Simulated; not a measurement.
Input:

Cs:
Space group Im-3m (No. 229); a = b = c = 5.759 Å, α = β = γ = 90.00°

| atom | site | symmetry | x | y | z |
|---|---|---|---|---|---|
| Cs | 2a | m-3m | 0.0000 | 0.0000 | 0.0000 |
(The calculation used a cell of 1 atom; values per cell refer to that cell.)

This is the LDA-relaxed structure.

**Question.** All from plane-wave PAW LDA, unless another level is named. Predict the Poisson's ratio.

**Answer.** 0.34.

**Question.** Predict the elastic constants (relaxed ions, GPa).

**Answer.** C11 = 2.8, C12 = 2.3, C44 = 1.9.

The cell was relaxed with LDA under the symmetry of its start. The volume lies 13 % below the measured one (static lattice; 0 K; as given in Gábor I. Csonka, John P. Perdew, Adrienn Ruzsinszky et al., Physical Review B (2009), arXiv:0903.4037). As this level gives no gap, shear constants depend on the k-mesh and smearing (Fermi–Dirac, 0.1 eV here). Scalar-relativistic: spin–orbit coupling is off unless named, which matters more the heavier the elements.

Potentials: the later of the program's two PAW sets.
